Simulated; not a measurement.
Question: TiAl (L1₀ or tetragonal B2, space group No. 123) is relaxed with PBE in a plane-wave PAW code. What lattice parameters of the conventional cell result?

Answer: a = 2.822 Å, c = 4.077 Å.

Measured, for comparison: c (Å) 4.077 [temperature not stated; as given in Rajendra R. Zope, Y. Mishin, Physical review. B, Condensed matter (2003), arXiv:cond-mat/0306298] against 4.077. The calculation is for a static lattice.

Space group P4/mmm (L1₀ or tetragonal B2). Symmetry was held in the PBE relaxation. The run is not spin-polarised. Axis ratios of metals converge slowly with the k-mesh, so a and c are less sure than the volume.

Potentials: the earlier of the program's two PAW sets.
